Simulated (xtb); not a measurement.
# CH2ClF (chlorofluoromethane) at GFN2-xTB

We compute a structure relaxation of CH2ClF (chlorofluoromethane). 

The results are computed with xtb 6.7.1 later snapshot.

**Experimental background.**

NIST CCCBDB quotes, for the gas: dipole moment 1.82 D; mean polarisability 30.43 bohr³.

The runs below are set against these values where they give the same quantity.

**1. The molecule**

The species is CH2ClF (5 atoms), meant as a singlet with charge 0. As SMILES, `FCCl`. The coordinates come from a PBE0-D4/def2-TZVP relaxation. The run starts from this shape.

Bond lengths: F1–C2 1.355 Å, C2–Cl3 1.766 Å, C2–H4 1.089 Å, C2–H5 1.089 Å. Angles: F1–C2–Cl3 110.5°, F1–C2–H4 109.3°, F1–C2–H5 109.3°, Cl3–C2–H4 107.8°, Cl3–C2–H5 107.8°, H4–C2–H5 112.3°.

**2. A structure relaxation at GFN2-xTB**

Input file input.xyz:

```xyz
5

F     -0.97045000     0.56052000     0.76650000
C      0.08356000     0.08932000     0.05807000
Cl    -0.42297000    -1.23289000    -0.99806000
H      0.83213000    -0.30260000     0.74558000
H      0.47772000     0.88567000    -0.57208000
```

Started as:

```console
$ xtb input.xyz -o vtight > out.txt 2> xtb.err
```

The log of the run:

```text
* xtb version 6.7.1
[...]
          :  # basis functions                  20          :
[...]
          :  # electrons                        20          :
[...]
          :  Hamiltonian                  GFN2-xTB          :
[...]
          :  net charge                          0          :
          :  unpaired electrons                  0          :
[...]
   *** convergence criteria satisfied after 11 iterations ***
[...]
   *** GEOMETRY OPTIMIZATION CONVERGED AFTER 6 ITERATIONS ***
[...]
   *** convergence criteria satisfied after 3 iterations ***
[...]
         ::                     SUMMARY                     ::
         :::::::::::::::::::::::::::::::::::::::::::::::::::::
         :: total energy             -12.429053355656 Eh    ::
         :: gradient norm              0.000030189723 Eh/a0 ::
         :: HOMO-LUMO gap              6.917321322091 eV    ::
         ::.................................................::
         :: SCC energy               -12.475423715794 Eh    ::
         :: -> isotropic ES            0.017352750154 Eh    ::
         :: -> anisotropic ES          0.000435147733 Eh    ::
         :: -> anisotropic XC         -0.002793509916 Eh    ::
         :: -> dispersion             -0.001560310952 Eh    ::
         :: repulsion energy           0.046370360138 Eh    ::
         :: add. restraining           0.000000000000 Eh    ::
         :: total charge              -0.000000000000 e     ::
         :::::::::::::::::::::::::::::::::::::::::::::::::::::
[...]
        10        2.0000           -0.4371507             -11.8955 (HOMO)
        11                         -0.1829438              -4.9782 (LUMO)
[...]
     #   Z          covCN         q      C6AA      α(0)
     1   9          0.806    -0.205    11.288     3.969
     2   6          3.520     0.179    18.906     6.411
     3  17          0.910    -0.157   104.038    15.604
     4   1          0.924     0.091     1.867     2.137
     5   1          0.924     0.091     1.867     2.137
[...]
     #   Z sym  total        # sym  WBO       # sym  WBO       # sym  WBO
 ---------------------------------------------------------------------------
     1   9      1.063 --     2      0.983
     2   6      3.881 --     1      0.983     5      0.967     4      0.967
                             3      0.964
     3  17      1.027 --     2      0.964
     4   1      0.992 --     2      0.967
     5   1      0.992 --     2      0.967
 ---------------------------------------------------------------------------
[...]
molecular dipole:
                 x           y           z       tot (Debye)
 q only:        0.758       0.285       0.053
   full:        0.790       0.208      -0.025       2.078
molecular quadrupole (traceless):
[...]
          | TOTAL ENERGY              -12.429053355656 Eh   |
          | GRADIENT NORM               0.000030189723 Eh/α |
          | HOMO-LUMO GAP               6.917321322091 eV   |
           -------------------------------------------------
[...]
```

Standard error:

```text
normal termination of xtb
```

Wall time 0.047 s (1 thread of Arm Neoverse N1, shared host).

The path in brief:

```csv
step,energy from the first frame kept (eV)
0,0.0000
1,-0.0056
2,-0.0058
3,-0.0058
4,-0.0058
5,-0.0058
```

After the run. Bond lengths: F1–C2 1.350 Å, C2–Cl3 1.777 Å, C2–H4 1.093 Å, C2–H5 1.093 Å. Angles: F1–C2–Cl3 110.0°, F1–C2–H4 108.3°, F1–C2–H5 108.3°, Cl3–C2–H4 108.8°, Cl3–C2–H5 108.8°, H4–C2–H5 112.7°.

**3. Summary of results**

At GFN2-xTB:

| quantity | value |
| --- | --- |
| total energy at the end | -12.42905 Eh |
| dipole moment | 2.08 D |
| HOMO energy | -11.90 eV |
| LUMO energy | -4.98 eV |
| HOMO–LUMO gap | 6.92 eV |
| dispersion energy | -4.10 kJ/mol |
| mean polarisability (D4 model) | 30.3 bohr³ |

At the final geometry: Bond lengths: F1–C2 1.350 Å, C2–Cl3 1.777 Å, C2–H4 1.093 Å, C2–H5 1.093 Å. Angles: F1–C2–Cl3 110.0°, F1–C2–H4 108.3°, F1–C2–H5 108.3°, Cl3–C2–H4 108.8°, Cl3–C2–H5 108.8°, H4–C2–H5 112.7°. The optimisation took 6 steps and changed the energy by -0.006 eV. The measured dipole moment is 1.82 D (NIST CCCBDB); the computed value is 0.26 D (14 %) too high. The measured mean polarisability is 30.4 bohr³ (NIST CCCBDB); the computed value is 0.2 bohr³ (0.6 %) too low.
